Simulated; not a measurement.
## Computed properties of Li₂O

Li2O:
Space group Fm-3m (No. 225); a = b = c = 4.572 Å, α = β = γ = 90.00°

| atom | site | symmetry | x | y | z |
|---|---|---|---|---|---|
| O | 4a | m-3m | 0.0000 | 0.0000 | 0.0000 |
| Li | 8c | -43m | 0.2500 | 0.2500 | 0.2500 |
(The calculation used a cell of 3 atoms; values per cell refer to that cell.)

Space group Fm-3m (No. 225), anti-fluorite; conventional cell a = b = c = 4.5724 Å, α = β = γ = 90.00°.

Method: DFT-r²SCAN with PAW potentials. Geometry: relaxed at this level of theory. Other levels are named where they apply.

Cell and energy:

- Volume per atom = 7.97 Å³
- Density = 2.08 g/cm³
- Formation energy from the elements (no fitted shifts) = -1966 meV/atom

Electronic structure:

Band gap: 5.77 eV (indirect)
Valence-band maximum: at Γ
Conduction-band minimum: at X (3 equivalent valleys)
Smallest direct gap on the standard path: 6.21 eV
Electron effective mass: 0.43, 0.43, 0.81 mₑ (principal values)
Weight of the conduction-edge state by species (Voronoi cells): Li 82 %, O 18 %
Hole effective mass, band 1 of 3 at the edge: 1.8 along [100], 14 along [110], 4.3 along [111] (mₑ)
Hole effective mass, band 2 of 3 at the edge: 1.8 along [100], 1.8 along [110], 4.3 along [111] (mₑ)
Hole effective mass, band 3 of 3 at the edge: 0.96 along [100], 0.65 along [110], 0.59 along [111] (mₑ)
Weight of the valence-edge state by species (Voronoi cells): O 89 %, Li 11 %
HSE06 gap on the r²SCAN cell: 6.65 eV

Mechanics:

Bulk modulus (Birch–Murnaghan fit): 87.1 GPa
Pressure derivative B′: 3.9

Charges:

- Bader charges: O -1.73, Li +0.87 e

Measured values beside these (the calculation is for a static lattice, so differences also hold thermal and zero-point effects unless the basis says static lattice):

```tsv
quantity	measured	r²SCAN	basis and source
gap (eV)	8.00	5.77; HSE06 6.65	temperature not stated; as given in arXiv:1807.05623
a (Å)	4.573	4.572	0 K or low temperature; a(T) extrapolated to 0 K; zero-point expansion not removed; as given in Alok Shukla, Michael Dolg, Peter Fulde et al., The Journal of Chemical Physics (1998), arXiv:cond-mat/9803380
B₀ (GPa)	89.0	87.1	0 K or low temperature; extrapolated to 0 K; zero-point effect not removed; as given in Alok Shukla, Michael Dolg, Peter Fulde et al., The Journal of Chemical Physics (1998), arXiv:cond-mat/9803380
```

The r²SCAN relaxation started from a rhombohedral filed cell and ended cubic. The volume moved by -21 % from the start of the relaxation. The volume fell by over 15 % from the filed cell, which may lack light atoms or belong to other conditions. The references are the lowest solids computed at this level, not always the standard phases (solids in place of the gases).

Potentials: the later of the program's two PAW sets.
